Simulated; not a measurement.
For rock-salt NaI, r²SCAN+SOC (plane waves, PAW) gives:

lattice parameter a: 6.463 Å
bulk modulus B0: 17.1 GPa
band gap at the measured cell (33.90 Å³/atom, not the low-temperature cell quoted below): 4.10 eV

Task: What does Hartree–Fock (PAW) give for the same quantities?

Result: 
- lattice constant a: 6.736 Å (rises by 4.2 %)
- bulk modulus: 12.7 GPa (falls by 26 %)
- band gap at the measured cell: 10.82 eV (goes up by 6.72 eV)

For comparison: lattice constant a 6.409 Å (measured, low temperature, zero-point motion not removed; as tabulated in Doll and Stoll (1998), arXiv:cond-mat/9801031); bulk modulus 17.9 GPa (measured, 4 K, zero-point motion not removed; as tabulated in Doll and Stoll (1998), arXiv:cond-mat/9801031); band gap 5.9 eV (measured, temperature not stated, no zero-point or thermal correction; as tabulated in Abedi et al. (2022), arXiv:2211.14644).

Changes are worked out from the printed values.

Unless a cell is named, each level is at its own relaxed cell (r²SCAN+SOC 33.74, Hartree–Fock 38.20 Å³/atom).

Spin–orbit coupling is included only where a level's name says +SOC; with heavier elements it mostly lowers gaps and can invert bands. Density-functional gaps are differences of (generalised) Kohn–Sham levels.

Caveats: Hartree–Fock's relaxed cell is over a tenth larger in volume than the measured one, in the same rock-salt phase, as it leaves out electron correlation and with it dispersion. The program's density-functional and Hartree–Fock values are scalar-relativistic unless marked +SOC, with PAW data made under PBE.

The program is a quantum-chemistry and plane-wave code.
